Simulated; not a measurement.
**C₄H₄N₂: up Jacob's ladder to CCSD(T)**

How much do the methods differ for C₄H₄N₂? The plan is to run it at one geometry with functionals of several rungs and with coupled cluster. The yardstick is the atomisation energy at the CCSD(T) limit.

Computed with an electronic-structure code, Gaussian basis. Level: functionals in def2-TZVPP, the program's frozen cores in correlated methods.

The runs, in order: LDA (SPW92), PBE-D4, revPBE-D4, BLYP-D4, r2SCAN-D4, B97M-V, PBE0-D4, B3LYP-D4, r2SCANh-D4, r2SCAN0-D4, HSE06-D4, BHLYP-D4, CAM-B3LYP-D4, LC-ωPBE, ωB97X-V, ωB97M-V, B2PLYP, PBE-QIDH; CCSD(T)/def2-SVP; CCSD(T)/def2-TZVPP; MP2/def2-QZVPP; extrapolation to the limit; RPA on PBE.

### Step 1. The relaxed structure

An earlier PBE0-D4 in a triple-zeta def2 set relaxation fixed the geometry.

SMILES `c1ccnnc1`, 10 atoms, charge 0, spin multiplicity 1.

Atoms are counted from 1 here; the program's logs count them from 0.

Bond lengths: C1–C2 1.375 Å, C1–C6 1.389 Å, C1–H7 1.083 Å, C2–C3 1.389 Å, C2–H8 1.083 Å, C3–N4 1.326 Å, C3–H9 1.085 Å, N4–N5 1.318 Å, N5–C6 1.326 Å, C6–H10 1.085 Å. Angles: C2–C1–C6 116.8°, C2–C1–H7 122.3°, C6–C1–H7 120.9°, C1–C2–C3 116.8°, C1–C2–H8 122.3°, C3–C2–H8 120.9°, C2–C3–N4 123.6°, C2–C3–H9 121.3°, N4–C3–H9 115.0°, C3–N4–N5 119.6°, N4–N5–C6 119.6°, C1–C6–N5 123.6°, C1–C6–H10 121.3°, N5–C6–H10 115.0°.

### Step 2. LDA

This LDA is Slater exchange with PW92 correlation.

Contents of in.yaml:

```yaml
crystal:
  periodic: [false, false, false]
  atoms:
    - {symbol: C, position_ang: [0.803829, -0.300944, -0.624348]}
    - {symbol: C, position_ang: [0.096688, -1.007362, 0.319988]}
    - {symbol: C, position_ang: [-0.915591, -0.325758, 0.983120]}
    - {symbol: N, position_ang: [-1.221125, 0.943415, 0.750665]}
    - {symbol: N, position_ang: [-0.543511, 1.620334, -0.154235]}
    - {symbol: C, position_ang: [0.435217, 1.023662, -0.820763]}
    - {symbol: H, position_ang: [1.611468, -0.744774, -1.194101]}
    - {symbol: H, position_ang: [0.309226, -2.045682, 0.544941]}
    - {symbol: H, position_ang: [-1.519771, -0.811851, 1.742154]}
    - {symbol: H, position_ang: [0.943572, 1.648960, -1.547420]}
basis:
  gaussian: {orbitals: def2-TZVPP}
hamiltonian: {xc: lda}
output: {orbitals: {seedname: orbitals}}
```

Launch:

```
> dft run in.yaml --threads 4 --pin off --events-out ev --progress --plain --max-ram 10444MiB
```

After this run come: PBE-D4 (GGA); revPBE-D4 (GGA); BLYP-D4 (GGA); r2SCAN-D4 (meta-GGA); B97M-V (meta-GGA); B3LYP-D4 (hybrid); r2SCANh-D4 (hybrid); r2SCAN0-D4 (hybrid); HSE06-D4 (hybrid); BHLYP-D4 (hybrid); CAM-B3LYP-D4 (range-separated); LC-ωPBE (range-separated); ωB97X-V (range-separated); ωB97M-V (range-separated); B2PLYP (double hybrid); PBE-QIDH (double hybrid); CCSD(T) in def2-SVP; CCSD(T) in def2-TZVPP; MP2 in def2-QZVPP; RPA on PBE orbitals.

Q: Predict the results of all the runs planned. Wanted: atomisation energy, CCSD(T)/CBS; farthest beyond LDA; mean size of error, GGA; mean size of error, meta-GGA; mean size of error, hybrid; mean size of error, range-separated; mean size of error, double hybrid; gap, smallest and largest; T1 diagnostic.

The runs gave:

```
                               quantity                                      value
        atomisation energy, CCSD(T)/CBS                                  47.014 eV
    functionals within 0.235 eV (0.5 %)               r2SCANh-D4, B2PLYP, PBE-QIDH
                    farthest beyond LDA                         PBE-D4 (+2.731 eV)
                mean size of error, GGA                                   1.690 eV
           mean size of error, meta-GGA                                   0.462 eV
             mean size of error, hybrid                                   0.879 eV
    mean size of error, range-separated                                   0.468 eV
      mean size of error, double hybrid                                   0.103 eV
              gap, smallest and largest  2.57 eV (LDA (SPW92)), 10.31 eV (LC-ωPBE)
                          T1 diagnostic                                     0.0114
triples share of the correlation energy                                      5.2 %
```

The LDA atomisation energy is off by 8.835 eV (19 %): it overbinds. PBE-D4 misses by +2.731 eV. Double hybrids carry the basis error of their MP2 part in triple zeta, and no dispersion term here, so their miss is partly the set-up's. By mean error the best rung here is double hybrid (0.103 eV) and the worst beyond LDA is GGA (1.690 eV). The reference freezes the cores and leaves out relativity and excitations past (T), so misses under about 0.235 eV can't be ranked. Hartree-Fock recovers 68 % of the binding; the rest is correlation. CCSD(T) in def2-SVP is off by -2.262 eV, worse than the median functional, from the basis alone. The gap grows from 2.6 to 10.3 eV across the functionals, mostly with the share of exact exchange. Against the measured enthalpy of formation, CCSD(T)/CBS is off by +0.235 eV and PBE-D4 by -2.496 eV. Left out at every level are anharmonicity, which would lower the calculated values a little, and the spin-orbit lowering of the C atoms, which would raise them a little; core-valence correlation, missing in the reference, would lower it. The restricted reference is unstable towards a spin-broken one.

**Sources of the measured values.**

From CRC Handbook of Chemistry and Physics, for the gas of C4H4N2 at 298.15 K: enthalpy of formation 278.3 kJ/mol.

Time and hardware: 23 of the runs behind this (inputs of 10 atoms) took 1.1 s to 2.2 min of wall time each (median 4.2 s), on 4 threads of Arm Neoverse V2. Of these: BLYP-D4/def2-TZVPP single point, 2 s; PBE-D4/def2-TZVPP single point, 2.3 s; B3LYP-D4/def2-TZVPP single point, 3.5 s; r2SCAN0-D4/def2-TZVPP single point, 4.3 s; wB97M-V/def2-TZVPP single point, 9 s; PBE0-D4/def2-TZVP vibrational analysis, 2.2 min. The times give a sense of scale, and aren't a controlled comparison. The hosts were shared with other jobs. The program was a development build.
